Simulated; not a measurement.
In the unnamed program at the LDA level (PAW), Te2Pt in the trigonal phase (P-3m1; Te on 2d, Pt on 1a) relaxes to a = 4.020 Å, c = 5.091 Å. Te has 3 nearest neighbours from 2.68 Å (trigonal pyramidal); Pt has 6 nearest neighbours from 2.68 Å (octahedral). Against the elements it lies at -0.42 eV/atom, with no fitted shifts.

Electronic character: metallic (no gap).

An equation-of-state fit gives a bulk modulus of 62.7 GPa. The highest mode at Γ lies at 21.5 meV.

Measured, for comparison: a (Å) 4.026 [temperature not stated; as given in arXiv:2312.15371] against 4.020; c (Å) 5.221 [temperature not stated; as given in arXiv:2312.15371] against 5.091. The calculation is for a static lattice.

The LDA relaxation kept the symmetry of its start; of distortions, only those at the zone centre were tested. No spin polarisation was allowed. A crystal of weakly bound layers computed without a dispersion correction: the cell and the soft elastic constants depend strongly on that. The references are the lowest solids computed at this level, not always the standard phases. Scalar-relativistic: spin–orbit coupling is off unless named, which matters more the heavier the elements.

Potentials: the earlier of the program's two PAW sets. The files were generated under PBE; for other functionals the program regenerates the frozen cores, and for LDA and PBEsol the local potential too.
